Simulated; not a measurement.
**Zinc-blende ZnS, Born effective charge (magnitude)**

Reference value: 2.15 e (measured, temperature not stated, no zero-point or thermal correction, transverse charge, magnitude, sources range from 2.10 to 2.15; as tabulated in Bennetto and Vanderbilt (1996), arXiv:mtrl-th/9601002).

```json
[
 {"level (code)": "LDA", "value (e)": "…", "cell (Å³/atom)": "18.57"},
 {"level (code)": "PBE", "value (e)": "2.02", "cell (Å³/atom)": "20.16"},
 {"level (code)": "PBEsol", "value (e)": "1.95", "cell (Å³/atom)": "19.21"},
 {"level (code)": "r²SCAN", "value (e)": "1.99", "cell (Å³/atom)": "19.56"}
]
```

Q: Some entries are withheld; supply them.

A: 
- LDA, value (e): 1.90

Differences against the reference: LDA -11.6 %, PBE -6.0 %, PBEsol -9.3 %, r²SCAN -7.4 %.

Of these levels PBE (-6.0 %) comes nearest. LDA (-11.6 %) misses by most. No level tried lands within 5 %. All 4 levels lie below the reference.

The reference has no zero-point or thermal correction, while the calculations are for a static lattice, so the differences are not the levels' errors alone.  Each level is taken at its own relaxed cell. Cutoffs differ between the levels. The program's density-functional and Hartree–Fock values are scalar-relativistic unless marked +SOC, with PAW data made under PBE.

Differences are worked out from the printed values.
